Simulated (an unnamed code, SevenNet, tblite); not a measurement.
# How well does each level of theory give the equilibrium lattice constant a of 2H WSe₂?

Reference value: 3.282 Å (measured, 300 K, no zero-point or thermal correction; as tabulated in arXiv:1605.07067).

```json
[
 {"level (code)": "IPEA1-xTB (tblite)", "value (Å)": "3.300"},
 {"level (code)": "SevenNet-l3i5", "value (Å)": "3.326"},
 {"level (code)": "LDA (unnamed code)", "value (Å)": "___"},
 {"level (code)": "PBE (unnamed code)", "value (Å)": "3.321"},
 {"level (code)": "PBE+SOC (unnamed code)", "value (Å)": "3.320"},
 {"level (code)": "PBEsol (unnamed code)", "value (Å)": "___"},
 {"level (code)": "PBE-D3(BJ) (unnamed code)", "value (Å)": "3.279"},
 {"level (code)": "PBE-D4 (unnamed code)", "value (Å)": "3.279"},
 {"level (code)": "rVV10 (unnamed code)", "value (Å)": "___"},
 {"level (code)": "r²SCAN+SOC (unnamed code)", "value (Å)": "___"},
 {"level (code)": "r²SCAN-D4 (unnamed code)", "value (Å)": "3.303"},
 {"level (code)": "HSE06-D3(BJ) (unnamed code)", "value (Å)": "3.236"}
]
```

Question: Some entries are withheld; supply them.

Answer: 
- LDA (unnamed code), value (Å): 3.250
- PBEsol (unnamed code), value (Å): 3.271
- rVV10 (unnamed code), value (Å): 3.352
- r²SCAN+SOC (unnamed code), value (Å): 3.315

Differences against the reference: IPEA1-xTB +0.55 %, SevenNet-l3i5 +1.34 %, LDA -0.98 %, PBE +1.19 %, PBE+SOC +1.16 %, PBEsol -0.34 %, PBE-D3(BJ) -0.09 %, PBE-D4 -0.09 %, rVV10 +2.13 %, r²SCAN+SOC +1.01 %, r²SCAN-D4 +0.64 %, HSE06-D3(BJ) -1.40 %.

Leaving aside IPEA1-xTB (doubt noted below): The reference is not for a static lattice or low temperature, so close values are not ranked against it. Off by more than 1.25 %, or 1.75 % on the side where a correction would as a rule narrow the miss (bounds picked here): rVV10 (+2.13 %), SevenNet-l3i5 (+1.34 %).

The measured value isn't corrected to a static lattice, so vibrations enter the comparison. The crystal itself was run without spin with LDA, PBE, PBEsol, PBE-D4; a magnetic state was not tried in these runs. Density-functional levels without +SOC have no spin–orbit coupling. IPEA1-xTB: this parameter set was refitted to ionisation energies, not structures. IPEA1-xTB: the run uses a supercell at the zone centre in place of a k mesh. SevenNet-l3i5: trained on PBE data without a dispersion term, it spaces the layers too widely, much as PBE does. LDA: LDA has no dispersion term either, though it tends to give short spacings of layers, chains or molecules. PBE, PBE+SOC, r²SCAN+SOC: for a layered or molecular solid the relaxed cell lies over 5 % above the published volume, where the minimum can be shallow. PBE, PBE+SOC, PBEsol, r²SCAN+SOC: the cell comes from a level without a dispersion term, which matters for the spacing of layers, chains or molecules. Cutoffs and k meshes differ between the levels. The unnamed code's density-functional and Hartree–Fock values are scalar-relativistic unless marked +SOC, with PAW data made under PBE.

Machine-learned potentials (SevenNet-l3i5) are trained on DFT data: a solid inside that data is no test of them.

Differences are worked out from the printed values.
